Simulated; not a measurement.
# SiP2 (triplet): wave-function methods side by side, def2-QZVPP

Aim: climb from Hartree-Fock through coupled cluster for SiP2 (triplet) at one geometry and basis, and see what each rung misses.

Program: an electronic-structure code, Gaussian basis. Level of theory: def2-QZVPP, core rule «outside noble gas», up to 15 orbitals frozen. These are calculated values, not measurements.

The runs, in order: UHF; ROHF; CCSD(T) on UHF.

2 further runs of the same task are left out: 2 set aside as unsound or not needed.

## Step 1: The system

The geometry is a PBE0/def2-TZVP stationary point (not a proven minimum) of the parent state, kept for this charge and spin.

3 atoms, charge 0, spin multiplicity 3.

Atoms are counted from 1 here; the program's logs count them from 0.

Bond lengths: P1–P2 2.051 Å, P1–Si3 2.217 Å, P2–Si3 2.217 Å. Angles: P2–P1–Si3 62.5°, P1–P2–Si3 62.5°, P1–Si3–P2 55.1°.

In the tables R marks a restricted open-shell determinant and U an unrestricted one; energies count from the table's Hartree-Fock row.

## Step 2: UHF

The input, in.yaml:

```yaml
crystal:
  periodic: [false, false, false]
  atoms:
    - {symbol: P, position_ang: [0.000000, -1.025294, 0.613145]}
    - {symbol: P, position_ang: [0.000000, 1.025294, 0.613145]}
    - {symbol: Si, position_ang: [0.000000, 0.000000, -1.352400]}
basis:
  gaussian: {orbitals: "def2-QZVPP.json"}
magnetization: {spin_polarized: true, initial_magnetization: 2}
hamiltonian: {xc: hf}
output: {orbitals: {seedname: orbitals}}
```

The run is started by

```bash
$ dft run in.yaml --threads 1 --pin off --events-out ev --progress --plain --max-ram 2393MiB
```

What it wrote:

```text
Functional definition: HF
  name "HF"
  cite "Fock, Z. Phys. 61, 126 (1930) doi:10.1007/BF01340294"
  parent pbe
  exchange = exact_x
  correlation = 0
1291 factors; their error is unknown
mean field evaluation 1: about -26404.5151 eV, gradient 9.7e0 eV
mean field evaluation 2: about -26405.3404 eV, gradient 5.1e0 eV
mean field evaluation 4: about -26405.6194 eV, gradient 8.8e-1 eV
mean field evaluation 8: about -26405.6524 eV, gradient 1.8e-1 eV
mean field evaluation 16: about -26405.8211 eV, gradient 1.3e-5 eV
mean field evaluation 32: about -26405.8179 eV, gradient 9.9e-2 eV
mean field evaluation 64: about -26401.8182 eV, gradient 8.1e0 eV
mean field evaluation 96: about -26404.1705 eV, gradient 6.7e0 eV
mean field evaluation 128: about -26404.9537 eV, gradient 2.6e-1 eV
mean field evaluation 160: about -26405.7639 eV, gradient 9.5e-1 eV
mean field -26405.82114679 eV, -970.3960286361 hartree, gradient 1.3e-5 eV, S^2 2.150099; 4 other end points of the search recorded, 0 dependent functions left out
reference -26405.82114679 eV, -970.3960286361 hartree; 23, 21 occupied and 187, 189 virtual orbitals, 1291 factors
Total energy: -26405.82114679 eV, -970.3960286361 hartree
```

It took 68 s on 1 thread of Arm Neoverse V1, shared host; peak memory 0.75 GiB.

From the report: ⟨S²⟩ of the determinant 2.150 (pure triplet: 2.00).

## Step 3: ROHF

Edit in.yaml of step 2 so:

```diff
@@ -8,3 +8,3 @@
   gaussian: {orbitals: "def2-QZVPP.json"}
-magnetization: {spin_polarized: true, initial_magnetization: 2}
+magnetization: {spin_polarized: false, initial_magnetization: 2}
 hamiltonian: {xc: hf}
```

Same command.

What it wrote:

```text
Functional definition: HF
  name "HF"
  cite "Fock, Z. Phys. 61, 126 (1930) doi:10.1007/BF01340294"
  parent pbe
  exchange = exact_x
  correlation = 0
1291 factors; their error is unknown
mean field evaluation 1: about -26404.4968 eV, gradient 1.1e1 eV
mean field evaluation 2: about -26405.0241 eV, gradient 6.3e0 eV
mean field evaluation 4: about -26405.2106 eV, gradient 6.7e-1 eV
mean field evaluation 8: about -26405.3813 eV, gradient 8.2e-1 eV
mean field evaluation 16: about -26405.3814 eV, gradient 2.9e-5 eV
mean field evaluation 32: about -26405.3789 eV, gradient 9.8e-2 eV
mean field evaluation 64: about -26404.8677 eV, gradient 4.9e0 eV
mean field evaluation 96: about -26404.6596 eV, gradient 7.6e-1 eV
mean field evaluation 128: about -26404.7345 eV, gradient 8.0e-1 eV
mean field evaluation 160: about -26395.4491 eV, gradient 6.2e0 eV
mean field -26405.38143959 eV, -970.3798696947 hartree, gradient 2.8e-6 eV, S^2 2.000000; 6 other end points of the search recorded, 0 dependent functions left out
reference -26405.38143959 eV, -970.3798696947 hartree; 23, 21 occupied and 187, 189 virtual orbitals, 1291 factors
Total energy: -26405.38143959 eV, -970.3798696947 hartree
```

Wall time 61 s (1 thread of Arm Neoverse V1, shared host); peak memory 0.74 GiB.

## Step 4: CCSD(T) on UHF

Edit in.yaml of step 3 so:

```diff
@@ -8,4 +8,3 @@
   gaussian: {orbitals: "def2-QZVPP.json"}
-magnetization: {spin_polarized: false, initial_magnetization: 2}
-hamiltonian: {xc: hf}
-output: {orbitals: {seedname: orbitals}}
+magnetization: {spin_polarized: true, initial_magnetization: 2}
+correlation: {method: ccsd_t, electrons: outside_noble_gas}
```

The run is started by

```bash
$ dft run in.yaml --threads 4 --pin off --events-out ev --progress --plain --max-ram 9574MiB
```

What it wrote (excerpt; [...] marks lines left out):

```text
Functional definition: HF
  name "HF"
  cite "Fock, Z. Phys. 61, 126 (1930) doi:10.1007/BF01340294"
  parent pbe
[...]
1255 factors; integrals over basis functions are off by at most 6.6e-4 eV
[...]
mean field -26405.82144541 eV, -970.3960396100 hartree, gradient 1.9e-6 eV, S^2 2.150099; 33 other end points of the search recorded, 0 dependent functions left out
determinant -26405.82144541 eV, -970.3960396100 hartree, with singles and doubles -26417.14520159 eV, -970.8121799743 hartree
determinant -26405.14068148 eV, -970.3710219970 hartree, with singles and doubles -26416.41889465 eV, -970.7854886865 hartree
determinant -26404.95613267 eV, -970.3642399536 hartree, with singles and doubles -26415.81610538 eV, -970.7633365896 hartree
determinant -26404.92600561 eV, -970.3631328045 hartree, with singles and doubles -26416.18961101 eV, -970.7770626682 hartree
[...]
determinant -26402.54620658 eV, -970.2756768031 hartree, with singles and doubles -26414.04676396 eV, -970.6983144916 hartree
determinant -26402.50300265 eV, -970.2740890883 hartree, with singles and doubles -26413.73005249 eV, -970.6866755597 hartree
determinant -26402.32787837 eV, -970.2676533895 hartree, with singles and doubles -26414.04074822 eV, -970.6980934171 hartree
15 core orbitals not correlated: weight in the atoms' cores, before any rotation towards them, 1.000 or more for the frozen orbitals, at most 0.000 for the correlated occupied ones
reference -26405.82144541 eV, -970.3960396100 hartree; 8, 6 occupied and 187, 189 virtual orbitals, 1255 factors
second order -10.33116004 eV of doubles, -0.00000000 eV of singles
cycle   1  -11.03598327 eV  change   -6.7e-1 eV  update   2.7e-2
[...]
cycle   9  -11.07814966 eV  change    3.7e-6 eV  update   1.3e-5
perturbative correction -0.83583836 eV, -0.0307164934 hartree
Total energy: -26417.73543343 eV, -970.8338705942 hartree
```

It took 3 min on 4 threads of Arm Neoverse V1, shared host; peak memory 2.8 GiB.

From the report: ⟨S²⟩ of the determinant 2.150 (pure triplet: 2.00); correlation -11.9140 eV; T1 0.032; largest double amplitude 0.05.

## Step 5: Misses and costs

No level here is safe as a reference; UCCSD(T) serves as a yardstick only. 

| method | energy from the lowest RHF (kcal/mol) | from UCCSD(T) (kcal/mol) | time |
| --- | --- | --- | --- |
| RHF | 0.00 | +284.89 |  |
| UHF | -10.15 | +274.74 |  |
| UMP2 | -248.39 | +36.50 |  |
| UCCSD | -265.62 | +19.27 |  |
| UCCSD(T) | -284.89 | 0 | 3 min |

## Step 6: Outcome

| quantity | value |
| --- | --- |
| UCCSD(T) below the RHF energy | -12.3540 eV |
| UMP2 from UCCSD(T) | +36.50 kcal/mol |

**Reading.** Warnings: spin contamination.
